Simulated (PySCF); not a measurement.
# H5Si− ([SiH5]-) at RPA@PBE/STO-3G

What is the vertical ionisation energy of H5Si− ([SiH5]-) at RPA@PBE/STO-3G? 

Program for the calculation: PySCF 2.14.0.

### Step 1. The molecule

H5Si−: 6 atoms, total charge -1, spin state singlet. As SMILES, `[H][Si-]([H])([H])([H])[H]`. The shape comes from GFN2-xTB, which is rough for such elements, and wasn't checked as a minimum.

Bond lengths: Si1–H2 1.639 Å, Si1–H3 1.644 Å, Si1–H4 1.491 Å, Si1–H5 1.491 Å, Si1–H6 1.491 Å. Angles: H2–Si1–H3 179.9°, H2–Si1–H4 90.0°, H2–Si1–H5 90.0°, H2–Si1–H6 90.1°, H3–Si1–H4 89.9°, H3–Si1–H5 90.0°, H3–Si1–H6 90.0°, H4–Si1–H5 120.1°, H4–Si1–H6 120.0°, H5–Si1–H6 120.0°.

### Step 2. The energy at RPA@PBE/STO-3G

Input file input.py:

```python
from pyscf import gto, dft
from pyscf.gw.rpa import RPA

molecule = gto.M(
    atom='''
Si    -0.000454     0.000435     0.002778
H     -0.037587    -0.014721     3.098981
H      0.041177     0.014853    -3.103762
H      2.816882     0.022393     0.036283
H     -1.431562     2.428487    -0.004951
H     -1.388438    -2.451447    -0.029329
''',
    unit='bohr',
    charge=-1,
    basis='sto-3g',
    max_memory=1860,
    verbose=3,
)

ks = dft.RKS(molecule)
ks.xc = 'pbe'
ks.grids.level = 5
ks.conv_tol = 1e-10
ks.kernel()
if not ks.converged:
    ks = ks.newton().run(ks.mo_coeff, ks.mo_occ)

rpa = RPA(ks, frozen=5)
rpa.kernel()
e_exx = ks.to_hf().energy_tot(ks.make_rdm1())
energy = e_exx + rpa.e_corr
print(f'total energy: {energy:.8f} hartree')
```

On the command line:

```
$ OMP_NUM_THREADS=1 python input.py
```

The program printed:

```text
converged SCF energy = -288.704670340224
E(RPA) = -288.172851225307  E_corr = -0.132630565338611  E_hf = -288.040220659968
total energy: -288.32239874 hartree
```

Run time: 1.6 s. Hardware: 1 thread of Arm Neoverse V2, shared host; peak memory 0.18 GiB.

### Step 3. Doublet neutral H5Si, same level

Input file run.py:

```python
from pyscf import gto, dft
from pyscf.gw.urpa import URPA

molecule = gto.Mole()
molecule.atom = '''
Si  -0.000240   0.000230   0.001470
H   -0.019890  -0.007790   1.639910
H    0.021790   0.007860  -1.642440
H    1.490630   0.011850   0.019200
H   -0.757550   1.285100  -0.002620
H   -0.734730  -1.297250  -0.015520
'''
molecule.verbose = 4
molecule.max_memory = 1860
molecule.spin = 1
molecule.basis = 'sto-3g'
molecule.build()

mf = dft.UKS(molecule)
mf.xc = 'pbe'
mf.grids.level = 5
mf.conv_tol = 1e-10
mf.kernel()
if not mf.converged:
    mf = mf.newton().run(mf.mo_coeff, mf.mo_occ)

rpa = URPA(mf, frozen=5)
rpa.kernel()
e_exx = mf.to_hf().energy_tot(mf.make_rdm1())
e_tot = e_exx + rpa.e_corr
print('E(%s) = %.9f' % ('PBE', e_tot))
```

On the command line:

```
$ OMP_NUM_THREADS=1 python run.py
```

The program printed:

```text
PySCF version 2.14.0

[INPUT] num. atoms = 6
[INPUT] num. electrons = 19
[INPUT] charge = 0
[INPUT] spin (= nelec alpha-beta = 2S) = 1
[INPUT] symmetry False subgroup None
[INPUT] Mole.unit = angstrom
[INPUT] Symbol           X                Y                Z      unit          X                Y                Z       unit  Magmom
[INPUT]  1 Si    -0.000240000000   0.000230000000   0.001470000000 AA   -0.000453534270   0.000434637009   0.002777897403 Bohr   0.0
[INPUT]  2 H     -0.019890000000  -0.007790000000   1.639910000000 AA   -0.037586652618  -0.014720966510   3.098980768935 Bohr   0.0
[INPUT]  3 H      0.021790000000   0.007860000000  -1.642440000000 AA    0.041177132254   0.014853247339  -3.103761776031 Bohr   0.0
[INPUT]  4 H      1.490630000000   0.011850000000   0.019200000000 AA    2.816882453060   0.022393254576   0.036282741592 Bohr   0.0
[INPUT]  5 H     -0.757550000000   1.285100000000  -0.002620000000 AA   -1.431562025664   2.428487042679  -0.004951082446 Bohr   0.0
[INPUT]  6 H     -0.734730000000  -1.297250000000  -0.015520000000 AA   -1.388438475502  -2.451447215092  -0.029328549453 Bohr   0.0

nuclear repulsion = 26.1397814709677
number of shells = 10
number of NR pGTOs = 42
number of NR cGTOs = 14
basis = sto-3g
ecp = {}

******** <class 'pyscf.dft.uks.UKS'> ********
method = UKS
initial guess = minao
damping factor = 0
level_shift factor = 0
DIIS = <class 'pyscf.scf.diis.CDIIS'>
diis_start_cycle = 1
diis_space = 8
diis_damp = 0
SCF conv_tol = 1e-10
SCF conv_tol_grad = None
SCF max_cycles = 50
direct_scf = True
direct_scf_tol = 1e-13
number electrons alpha = 10  beta = 9
XC library pyscf.dft.libxc version 7.0.0
    S. Lehtola, C. Steigemann, M. J.T. Oliveira, and M. A.L. Marques.,  SoftwareX 7, 1–5 (2018)
XC functionals = pbe
    J. P. Perdew, K. Burke, and M. Ernzerhof.,  Phys. Rev. Lett. 77, 3865 (1996)
    J. P. Perdew, K. Burke, and M. Ernzerhof.,  Phys. Rev. Lett. 78, 1396 (1997)
    J. P. Perdew, K. Burke, and M. Ernzerhof.,  Phys. Rev. Lett. 77, 3865 (1996)
    J. P. Perdew, K. Burke, and M. Ernzerhof.,  Phys. Rev. Lett. 78, 1396 (1997)
radial grids:
    Treutler-Ahlrichs [JCP 102, 346 (1995); DOI:10.1063/1.469408] (M4) radial grids

becke partition: Becke, JCP 88, 2547 (1988); DOI:10.1063/1.454033
pruning grids: <function nwchem_prune>
grids dens level: 5
symmetrized grids: False
atomic radii adjust function: <function treutler_atomic_radii_adjust>
small_rho_cutoff = 0
Set gradient conv threshold to 1e-05
tot grids = 161256
init E= -288.433591100894
[... the frontier-level lines of each cycle are left out ...]


cycle= 1 E= -288.790687731324  delta_E= -0.357  |g|= 0.08  |ddm|= 1.65
cycle= 2 E= -288.793921975098  delta_E= -0.00323  |g|= 0.0589  |ddm|= 0.246
cycle= 3 E= -288.796587286809  delta_E= -0.00267  |g|= 0.00684  |ddm|= 0.106
cycle= 4 E= -288.796655580289  delta_E= -6.83e-05  |g|= 0.00103  |ddm|= 0.0222
cycle= 5 E= -288.796656615336  delta_E= -1.04e-06  |g|= 0.000484  |ddm|= 0.00335
cycle= 6 E= -288.796656940996  delta_E= -3.26e-07  |g|= 0.000121  |ddm|= 0.00143
cycle= 7 E= -288.796656963398  delta_E= -2.24e-08  |g|= 3.36e-05  |ddm|= 0.000373
cycle= 8 E= -288.796656965022  delta_E= -1.62e-09  |g|= 1.03e-06  |ddm|= 0.000121
cycle= 9 E= -288.796656965023  delta_E= -1.08e-12  |g|= 3.49e-07  |ddm|= 3.27e-06
Extra cycle  E= -288.796656965023  delta_E= 5.68e-14  |g|= 3e-07  |ddm|= 1.57e-06
converged SCF energy = -288.796656965023  <S^2> = 0.75871647  2S+1 = 2.0086976

******** <class 'pyscf.gw.urpa.URPA'> ********
nocc = (np.int64(5), np.int64(4)), nmo = (9, 9)
frozen orbitals 5
mem_avail = 1724.89  mem_blk = 0.00  auxlen = 132

******** <class 'pyscf.df.df.DF'> ********
auxbasis = auxmol.basis = {'H': 'def2-svp-ri', 'Si': 'def2-svp-ri'}
Lowest orbital energy difference: ( 3.6592e-01,  1.8004e-01)
E(URPA) = -288.29350017465  E_corr = -0.143017832102793  E_hf = -288.150482342547
E(PBE) = -288.443107951
```

Run time: 2.5 s. Hardware: 1 thread of Arm Neoverse V2, shared host; peak memory 0.18 GiB.

### Step 4. What came out

At RPA@PBE/STO-3G, 5 core orbitals frozen:

| quantity | value |
| --- | --- |
| singlet H5Si−: total energy | -288.32240 Eh |
| singlet H5Si−: HOMO energy (PBE Kohn–Sham orbitals) | 6.58 eV |
| singlet H5Si−: LUMO energy (PBE Kohn–Sham orbitals) | 15.39 eV |
| singlet H5Si−: HOMO–LUMO gap (PBE Kohn–Sham orbitals) | 8.81 eV |
| singlet H5Si−: RPA correlation energy (valence) | -132.6 mEh |
| doublet neutral H5Si: total energy | -288.44311 Eh |
| doublet neutral H5Si: dipole moment (PBE Kohn–Sham density) | 0.01 D |
| doublet neutral H5Si: HOMO energy (PBE Kohn–Sham orbitals) (highest over α and β) | -3.26 eV |
| doublet neutral H5Si: LUMO energy (PBE Kohn–Sham orbitals) (lowest over α and β) | -1.44 eV |
| doublet neutral H5Si: RPA correlation energy (valence) | -143.0 mEh |
| doublet neutral H5Si: ⟨S²⟩ | 0.759 |
| vertical ionisation energy (to the doublet neutral) | -3.285 eV |

What this shows: The species is unbound against losing an electron at this level, by 3.28 eV (−317 kJ/mol); missing correlation or diffuse functions can give that sign where the real anion is bound. The HOMO of this anion lies above zero, so its frontier levels hang on the basis. Mulliken charges (singlet H5Si−) of the mean-field density run from -0.36 on H3 to +0.43 on Si1; they depend strongly on the basis. The HOMO (singlet H5Si−) lies at positive energy, 6.58 eV, as semi-local functionals often give for anions: the electron is unbound at this level or held by a compact basis; values depend on the basis.
